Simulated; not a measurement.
**AlS (quartet): correlated methods under varied settings at distance Al1–S2 = 5.003 Å**

Aim: run AlS (quartet) at one geometry under a spread of methods and options, and see what each costs and gives.

Method: the settings change from run to run; program: unnamed code, Gaussian basis.

23 further runs of the same task are left out: 16 that didn't finish, 7 set aside as unsound or not needed. Runs told in other sessions of the task aren't counted.

## Step 1: The system

The geometry derives from a PBE0/def2-TZVP stationary point (not a proven minimum). One bond is set to the value named and the two fragments are kept rigid.

2 atoms, charge 0, spin multiplicity 4.

Atoms are counted from 1 here; the program's logs count them from 0.

No contacts short enough for the rule that draws bonds.

## Step 2: NEVPT4(SD)(5,7)/6-31G

Input file in.yaml:

```yaml
crystal:
  periodic: [false, false, false]
  atoms:
    - {symbol: Al, position_ang: [0.000000, 0.000000, 0.000000]}
    - {symbol: S, position_ang: [0.000000, 0.000000, 5.003000]}
basis:
  gaussian: {orbitals: 6-31G}
magnetization: {spin_polarized: false, initial_magnetization: 3}
correlation: {method: fic_nevpt4_sd, electrons: outside_noble_gas, active_space: {window: {electrons: 5, orbitals: 7}}}
```

Started as:

```sh
$ dft run in.yaml --threads 1 --pin off --events-out ev --progress --plain --max-ram 2393MiB
```

The log of the run:

```text
Functional definition: HF
  name "HF"
  cite "Fock, Z. Phys. 61, 126 (1930) doi:10.1007/BF01340294"
  parent pbe
  exchange = exact_x
  correlation = 0
278 factors; integrals over basis functions are off by at most 3.8e-4 eV
mean field evaluation 1: about -17396.6493 eV, gradient 4.7e0 eV
mean field evaluation 2: about -17396.6495 eV, gradient 4.7e0 eV
mean field evaluation 4: about -17396.9412 eV, gradient 4.2e-1 eV
mean field evaluation 8: about -17396.9419 eV, gradient 1.5e-4 eV
mean field evaluation 16: about -17396.9195 eV, gradient 1.4e-3 eV
mean field evaluation 32: about -17396.9108 eV, gradient 2.0e0 eV
mean field evaluation 64: about -17396.9213 eV, gradient 7.7e-2 eV
mean field evaluation 96: about -17396.9235 eV, gradient 2.3e-4 eV
mean field evaluation 128: about -17396.9235 eV, gradient 5.1e-6 eV
mean field evaluation 160: about -17396.9407 eV, gradient 1.9e-1 eV
mean field evaluation 192: about -17396.9555 eV, gradient 2.9e-1 eV
mean field evaluation 224: about -17396.9195 eV, gradient 1.5e-6 eV
mean field evaluation 256: about -17396.9195 eV, gradient 1.8e-6 eV
mean field -17396.94186336 eV, -639.3258214077 hartree, gradient 2.8e-6 eV, S^2 3.750000; 21 other end points of the search recorded, 0 dependent functions left out
reference -17396.94186336 eV, -639.3258214077 hartree; 16, 13 occupied and 10, 13 virtual orbitals, 278 factors
state -17397.65278483 eV, -639.3519472900 hartree
state -17397.65278483 eV, -639.3519472900 hartree; corrected -17398.36421095 eV, -639.3780917175 hartree
state -17397.24927734 eV, -639.3371186631 hartree
state -17397.24927734 eV, -639.3371186631 hartree; corrected -17398.32644502 eV, -639.3767038451 hartree
state -17397.65278483 eV, -639.3519472900 hartree; corrected -17398.36421095 eV, -639.3780917175 hartree
Total energy: -17398.36421095 eV, -639.3780917175 hartree
```

It took 5.5 s on 1 thread of INTEL XEON PLATINUM 8581C at 2.30GHz, shared host.

From the report: 130 determinants; active occupations 1.91, 1.00, 1.00, 1.00, 0.04, 0.04, 0.00.

## Step 3: HF (ROHF)/6-31G

Changes to in.yaml since step 2:

```diff
@@ -8,2 +8,3 @@
 magnetization: {spin_polarized: false, initial_magnetization: 3}
-correlation: {method: fic_nevpt4_sd, electrons: outside_noble_gas, active_space: {window: {electrons: 5, orbitals: 7}}}
+hamiltonian: {xc: hf}
+output: {forces: true, orbitals: {seedname: orbitals}}
```

Same command.

The log of the run, shortened:

```text
Functional definition: HF
  name "HF"
  cite "Fock, Z. Phys. 61, 126 (1930) doi:10.1007/BF01340294"
  parent pbe
[...]
278 factors; integrals over basis functions are off by at most 3.8e-4 eV
[...]
mean field -17396.94186336 eV, -639.3258214077 hartree, gradient 2.5e-6 eV, S^2 3.750000; 4 other end points of the search recorded, 0 dependent functions left out
[...]
reference -17396.94186336 eV, -639.3258214077 hartree; 16, 13 occupied and 10, 13 virtual orbitals, 278 factors
Total energy: -17396.94186336 eV, -639.3258214077 hartree
Atom 0 at     0.000000     0.000000     0.000000 Å, force     0.000000     0.000000     0.012324 eV/Å
Atom 1 at     0.000000     0.000000     5.003000 Å, force    -0.000000     0.000000    -0.012324 eV/Å
Dipole moment:     0.000000    -0.000000     0.030652 e Å
```

Run time: 0.33 s. Hardware: 1 thread of INTEL XEON PLATINUM 8581C at 2.30GHz, shared host.

## Step 4: BCCD on UHF/def2-SVPD

Input file in.yaml:

```yaml
crystal:
  periodic: [false, false, false]
  atoms:
    - {symbol: Al, position_ang: [0.000000, 0.000000, 0.000000]}
    - {symbol: S, position_ang: [0.000000, 0.000000, 5.003000]}
basis:
  gaussian: {orbitals: def2-SVPD, fitting: {mean_field: def2-universal-jkfit}}
magnetization: {spin_polarized: true, initial_magnetization: 3}
hamiltonian: {pseudopotentials: {relativity: scalar}}
correlation: {method: bccd, electrons: valence}
scf: {omitted_lower_state_checks: [cluster_reference]}
```

Same command.

The log of the run, shortened:

```text
Functional definition: HF
  name "HF"
  cite "Fock, Z. Phys. 61, 126 (1930) doi:10.1007/BF01340294"
  parent pbe
[...]
256 factors; integrals over basis functions are off by at most 2.1e-1 eV
[...]
mean field -17429.56408838 eV, -640.5246660653 hartree, gradient 1.1e-8 eV, S^2 3.776538; 24 other end points of the search recorded, 0 dependent functions left out
10 core orbitals not correlated: weight in the atoms' cores, before any rotation towards them, 1.000 or more for the frozen orbitals, at most 0.000 for the correlated occupied ones
reference -17429.56408838 eV, -640.5246660653 hartree; 6, 3 occupied and 35, 38 virtual orbitals, 256 factors
second order -3.29969249 eV of doubles, -0.00000000 eV of singles
cycle   1  -3.98189185 eV  change   -6.8e-1 eV  update   7.5e-2
[...]
cycle  12  -4.26627625 eV  change   -9.9e-6 eV  update   8.6e-6
Total energy: -17433.83036464 eV, -640.6814488258 hartree
Relativity: scalar
Checks for a lower state left out: cluster_reference
```

Run time: 3.4 s. Hardware: 1 thread of INTEL XEON PLATINUM 8581C at 2.30GHz, shared host.

From the report: ⟨S²⟩ of the determinant 3.777 (pure quartet: 3.75); correlation -4.2663 eV; largest double amplitude 0.11.

## Step 5: HF (ROHF)/6-31G

Input file in.yaml:

```yaml
crystal:
  periodic: [false, false, false]
  atoms:
    - {symbol: Al, position_ang: [0.000000, 0.000000, 0.000000]}
    - {symbol: S, position_ang: [0.000000, 0.000000, 5.003000]}
basis:
  gaussian: {orbitals: 6-31G, fitting: {mean_field: def2-universal-jkfit}}
magnetization: {spin_polarized: false, initial_magnetization: 3}
hamiltonian: {xc: hf}
output: {forces: true, orbitals: {seedname: orbitals}}
```

The command is unchanged.

The log of the run, shortened:

```text
Functional definition: HF
  name "HF"
  cite "Fock, Z. Phys. 61, 126 (1930) doi:10.1007/BF01340294"
  parent pbe
[...]
256 factors; integrals over basis functions are off by at most 1.7e-3 eV
[...]
mean field -17396.94193821 eV, -639.3258241584 hartree, gradient 3.4e-6 eV, S^2 3.750000; 4 other end points of the search recorded, 0 dependent functions left out
[...]
reference -17396.94193821 eV, -639.3258241584 hartree; 16, 13 occupied and 10, 13 virtual orbitals, 256 factors
Total energy: -17396.94193821 eV, -639.3258241584 hartree
Atom 0 at     0.000000     0.000000     0.000000 Å, force    -0.000000    -0.000000     0.012021 eV/Å
Atom 1 at     0.000000     0.000000     5.003000 Å, force     0.000000     0.000000    -0.012021 eV/Å
Dipole moment:     0.000000    -0.000000     0.030685 e Å
```

It took 0.33 s on 1 thread of INTEL XEON PLATINUM 8581C at 2.30GHz, shared host.

## Step 6: HF (UHF)/def2-SVP

Input file in.yaml:

```yaml
crystal:
  periodic: [false, false, false]
  atoms:
    - {symbol: Al, position_ang: [0.000000, 0.000000, 0.000000]}
    - {symbol: S, position_ang: [0.000000, 0.000000, 5.003000]}
basis:
  gaussian: {orbitals: def2-SVP, point_charges: [{charge: 0.50, position_ang: [3.744, -0.259, -0.269]}]}
magnetization: {spin_polarized: true, initial_magnetization: 3}
hamiltonian: {xc: hf}
output: {forces: true, orbitals: {seedname: orbitals}}
```

Launched as before.

The log of the run, shortened:

```text
Functional definition: HF
  name "HF"
  cite "Fock, Z. Phys. 61, 126 (1930) doi:10.1007/BF01340294"
  parent pbe
[...]
317 factors; integrals over basis functions are off by at most 1.2e-4 eV
[...]
mean field -17392.60818428 eV, -639.1665616390 hartree, gradient 4.2e-8 eV, S^2 3.764467; 3 other end points of the search recorded, 0 dependent functions left out
[...]
reference -17392.60818428 eV, -639.1665616390 hartree; 16, 13 occupied and 20, 23 virtual orbitals, 317 factors
Total energy: -17392.60818428 eV, -639.1665616390 hartree
Atom 0 at     0.000000     0.000000     0.000000 Å, force     0.212194    -0.014679     0.026617 eV/Å
Atom 1 at     0.000000     0.000000     5.003000 Å, force    -0.000365     0.000025    -0.041349 eV/Å
Dipole moment:    -0.229201     0.015856     0.071563 e Å
```

Wall time 0.54 s (1 thread of INTEL XEON PLATINUM 8581C at 2.30GHz, shared host).

From the report: ⟨S²⟩ of the determinant 3.764 (pure quartet: 3.75).

## Step 7: BCCD on UHF/6-31G

Input file in.yaml:

```yaml
crystal:
  periodic: [false, false, false]
  atoms:
    - {symbol: Al, position_ang: [0.000000, 0.000000, 0.000000]}
    - {symbol: S, position_ang: [0.000000, 0.000000, 5.003000]}
basis:
  gaussian: {orbitals: 6-31G}
magnetization: {spin_polarized: true, initial_magnetization: 3}
correlation: {method: bccd, electrons: outside_noble_gas}
```

The command is unchanged.

The log of the run, shortened:

```text
Functional definition: HF
  name "HF"
  cite "Fock, Z. Phys. 61, 126 (1930) doi:10.1007/BF01340294"
  parent pbe
[...]
278 factors; integrals over basis functions are off by at most 3.8e-4 eV
[...]
mean field -17396.95299059 eV, -639.3262303260 hartree, gradient 4.4e-6 eV, S^2 3.751800; 31 other end points of the search recorded, 0 dependent functions left out
determinant -17396.95299059 eV, -639.3262303260 hartree, with singles and doubles -17398.37822328 eV, -639.3786066612 hartree
determinant -17396.93362110 eV, -639.3255185101 hartree, with singles and doubles -17398.35619987 eV, -639.3777973160 hartree
determinant -17396.92964198 eV, -639.3253722804 hartree, with singles and doubles -17398.35135936 eV, -639.3776194303 hartree
determinant -17396.92712098 eV, -639.3252796351 hartree, with singles and doubles -17398.34950749 eV, -639.3775513753 hartree
[...]
determinant -17396.93362110 eV, -639.3255185101 hartree, with singles and doubles -17398.35646292 eV, -639.3778069827 hartree
determinant -17396.92964198 eV, -639.3253722804 hartree, with singles and doubles -17398.35186686 eV, -639.3776380808 hartree
determinant -17396.92712098 eV, -639.3252796351 hartree, with singles and doubles -17398.34997193 eV, -639.3775684433 hartree
determinant -17396.89946811 eV, -639.3242634112 hartree, with singles and doubles -17398.32229709 eV, -639.3765514116 hartree
10 core orbitals not correlated: weight in the atoms' cores, before any rotation towards them, 1.000 or more for the frozen orbitals, at most 0.000 for the correlated occupied ones
reference -17396.95299059 eV, -639.3262303260 hartree; 6, 3 occupied and 10, 13 virtual orbitals, 278 factors
second order -0.94679532 eV of doubles, -0.00000000 eV of singles
cycle   1  -1.42472400 eV  change    6.0e-4 eV  update   2.0e-3
[...]
cycle   6  -1.42410471 eV  change    2.4e-6 eV  update   8.9e-6
Total energy: -17398.37709531 eV, -639.3785652089 hartree
```

It took 2.2 s on 1 thread of INTEL XEON PLATINUM 8581C at 2.30GHz, shared host.

From the report: ⟨S²⟩ of the determinant 3.752 (pure quartet: 3.75); correlation -1.4241 eV; largest double amplitude 0.11.

## Step 8: CCSDT(Q)/B on UHF/6-31G*

Changes to in.yaml since step 7:

```diff
@@ -6,4 +6,4 @@
 basis:
-  gaussian: {orbitals: 6-31G}
+  gaussian: {orbitals: "6-31G*"}
 magnetization: {spin_polarized: true, initial_magnetization: 3}
-correlation: {method: bccd, electrons: outside_noble_gas}
+correlation: {method: ccsdt_q_b, electrons: outside_noble_gas}
```

Same command.

The log of the run, shortened:

```text
Functional definition: HF
  name "HF"
  cite "Fock, Z. Phys. 61, 126 (1930) doi:10.1007/BF01340294"
  parent pbe
[...]
544 factors; integrals over basis functions are off by at most 9.1e-8 eV
[...]
mean field -17397.15272830 eV, -639.3335705512 hartree, gradient 1.8e-6 eV, S^2 3.762790; 31 other end points of the search recorded, 0 dependent functions left out
determinant -17397.15272830 eV, -639.3335705512 hartree, with singles and doubles -17400.93663043 eV, -639.4726263897 hartree
determinant -17397.13339857 eV, -639.3328601970 hartree, with singles and doubles -17400.91702751 eV, -639.4719059956 hartree
determinant -17397.13048458 eV, -639.3327531099 hartree, with singles and doubles -17400.91463345 eV, -639.4718180155 hartree
determinant -17397.12688975 eV, -639.3326210021 hartree, with singles and doubles -17400.91119359 eV, -639.4716916034 hartree
[...]
determinant -17397.13048458 eV, -639.3327531099 hartree, with singles and doubles -17400.91466457 eV, -639.4718191595 hartree
determinant -17397.12688975 eV, -639.3326210021 hartree, with singles and doubles -17400.91121019 eV, -639.4716922131 hartree
determinant -17397.10011416 eV, -639.3316370173 hartree, with singles and doubles -17400.88899468 eV, -639.4708758083 hartree
10 core orbitals not correlated: weight in the atoms' cores, before any rotation towards them, 1.000 or more for the frozen orbitals, at most 0.000 for the correlated occupied ones
reference -17397.15272830 eV, -639.3335705512 hartree; 6, 3 occupied and 22, 25 virtual orbitals, 544 factors
second order -2.90939226 eV of doubles, -0.00000000 eV of singles
cycle   1  -3.52178692 eV  change   -6.1e-1 eV  update   7.1e-2
[...]
cycle  37  -3.85052504 eV  change   -1.8e-8 eV  update   9.4e-7
perturbative correction -0.00183956 eV, -0.0000676026 hartree
Total energy: -17401.00509289 eV, -639.4751423389 hartree
```

It took 11 s on 1 thread of INTEL XEON PLATINUM 8581C at 2.30GHz, shared host.

From the report: ⟨S²⟩ of the determinant 3.763 (pure quartet: 3.75); correlation -3.8524 eV; T1 0.009; largest double amplitude 0.08.

(Continued in part 2 of 2.)

Hardware used for the timed runs behind this: one thread of Intel Xeon Platinum 8581C. The machines were shared, and the program was a development build.
